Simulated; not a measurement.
With the unnamed program at the PBEsol level (PAW), CuAu in the L1₀ or tetragonal B2 structure (P4/mmm) relaxes to a = 2.834 Å, c = 3.538 Å. Cu has 12 nearest neighbours from 2.67 Å (cuboctahedral); Au has 12 nearest neighbours from 2.67 Å (cuboctahedral). Its formation energy from the elements is -0.057 eV/atom, with no fitted shifts.

Electronic character: metallic (no gap). Gap from PBEsol with spin–orbit coupling: none (metallic).

An equation-of-state fit gives a bulk modulus of 171 GPa. The relaxed-ion elastic constants in GPa are C11 = 201, C12 = 151, C13 = 163, C33 = 180, C44 = 76.4, C66 = 46.0. The elastic constants imply a Debye temperature near 216 K. The highest mode at Γ lies at 204 cm⁻¹.

Measured, for comparison: a (Å) 2.800 [temperature not stated; as given in Niraj K. Nepal, Santosh Adhikari, Jefferson E. Bates et al., Physical review. B. (2019), arXiv:1905.09348] against 2.834; c (Å) 3.670 [temperature not stated; as given in arXiv:1607.02532] against 3.538; ΔH_f (eV/atom) -0.09 [room temperature; 320 K; as given in Niraj K. Nepal, Santosh Adhikari, Jefferson E. Bates et al., Physical review. B. (2019), arXiv:1905.09348] against -0.06. The calculation is for a static lattice.

The PBEsol relaxation kept the symmetry of its start; of distortions, only those at the zone centre were tested. The run is not spin-polarised. As this level gives no gap, shear constants depend on the k-mesh and smearing (Fermi–Dirac, 0.1 eV here). As this level gives no gap, phonon frequencies hold no LO–TO term and depend on the k-mesh and smearing (Fermi–Dirac, 0.1 eV here). Axis ratios of metals converge slowly with the k-mesh, so a and c are less sure than the volume. The references are the lowest solids computed at this level, not always the standard phases. Spin–orbit coupling is left out wherever it is not named.

Potentials: the later of the program's two PAW sets.
